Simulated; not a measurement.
With PBEsol (plane waves, PAW), AlCo in the CsCl type structure (Pm-3m) relaxes to a = 2.822 Å. Against the elements it lies at -0.62 eV/atom, with no fitted shifts.

Electronic character: metallic (no gap). The magnetic state found is non-magnetic (starting moments vanished).

The bulk modulus is 193 GPa. The relaxed-ion elastic constants in GPa are C11 = 304, C12 = 138, C44 = 153. The elastic constants imply a Debye temperature near 640 K. The highest mode at Γ lies at 340 cm⁻¹.

Measured, for comparison: a (Å) 2.861 [room temperature; as given in arXiv:1910.09660] against 2.822; B₀ (GPa) 162 [room temperature; as given in arXiv:1910.09660] against 193; ΔH_f (eV/atom) -0.54 [room temperature; 298 K; as given in Amanda Wang, Ryan Kingsbury, Matthew McDermott et al., Scientific Reports (2021), doi:10.1038/s41598-021-94550-5] against -0.62. The calculation is for a static lattice.

The cell was relaxed with PBEsol under the symmetry of its start; of distortions, only those at the zone centre were tested. The workflow began spin-polarised and lost its moments. As this level gives no gap, shear constants depend on the k-mesh and smearing (Fermi–Dirac, 0.1 eV here). As this level gives no gap, phonon frequencies hold no LO–TO term and depend on the k-mesh and smearing (Fermi–Dirac, 0.1 eV here). The references are the lowest solids computed at this level, not always the standard phases.

Potentials: the earlier of the program's two PAW sets. The files were generated under PBE; for other functionals the program regenerates the frozen cores, and for LDA and PBEsol the local potential too.
